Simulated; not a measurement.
In LDA (plane waves, PAW), AlCo in the CsCl type structure (Pm-3m) relaxes to a = 2.794 Å. Against the elements it lies at -0.68 eV/atom, with no fitted shifts.

Electronic character: metallic (no gap).

An equation-of-state fit gives a bulk modulus of 207 GPa. The relaxed-ion elastic constants in GPa are C11 = 326, C12 = 148, C44 = 158. The elastic constants imply a Debye temperature near 652 K. The phonon dispersion is stable (no imaginary branch). The highest mode at Γ lies at 346 cm⁻¹.

Measured, for comparison: a (Å) 2.861 [room temperature; as given in arXiv:1910.09660] against 2.794; B₀ (GPa) 162 [room temperature; as given in arXiv:1910.09660] against 207; ΔH_f (eV/atom) -0.54 [room temperature; 298 K; as given in Amanda Wang, Ryan Kingsbury, Matthew McDermott et al., Scientific Reports (2021), doi:10.1038/s41598-021-94550-5] against -0.68. The calculation is for a static lattice.

Symmetry was held in the LDA relaxation. No spin polarisation was allowed. As this level gives no gap, shear constants depend on the k-mesh and smearing (Fermi–Dirac, 0.1 eV here). As this level gives no gap, phonon frequencies hold no LO–TO term and depend on the k-mesh and smearing (Fermi–Dirac, 0.1 eV here). The references are the lowest solids computed at this level, not always the standard phases.

Potentials: the earlier of the program's two PAW sets. The files were generated under PBE; for other functionals the program regenerates the frozen cores, and for LDA and PBEsol the local potential too.
